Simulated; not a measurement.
With PBEsol (plane waves, PAW), Cu3Pt in the Cu3Au type structure (Pm-3m) relaxes to a = 3.667 Å. Cu has 12 nearest neighbours from 2.59 Å (cuboctahedral); Pt has 12 nearest neighbours from 2.59 Å (cuboctahedral). Against the elements it lies at -0.13 eV/atom, with no fitted shifts.

Electronic character: metallic (no gap). Gap from PBEsol with spin–orbit coupling: none (metallic).

The bulk modulus is 198 GPa. The relaxed-ion elastic constants in GPa are C11 = 245, C12 = 175, C44 = 98.3. The elastic constants imply a Debye temperature near 325 K. The highest mode at Γ lies at 29.8 meV.

Measured, for comparison: ΔH_f (eV/atom) -0.11 [room temperature; 298 K; as given in Amanda Wang, Ryan Kingsbury, Matthew McDermott et al., Scientific Reports (2021), doi:10.1038/s41598-021-94550-5] against -0.13. The calculation is for a static lattice.

The workflow started from a Materials Project entry (that database holds measured and hypothetical structures alike); the Crystallography Open Database files this formula in space group No. 221, but the cells were not matched. Its standing as an ambient phase is unchecked. The cell was relaxed with PBEsol under the symmetry of its start; of distortions, only those at the zone centre were tested. No spin polarisation was allowed. As this level gives no gap, shear constants depend on the k-mesh and smearing (Fermi–Dirac, 0.1 eV here). The references are the lowest solids computed at this level, not always the standard phases. Scalar-relativistic: spin–orbit coupling is off unless named, which matters more the heavier the elements.

Potentials: the later of the program's two PAW sets.
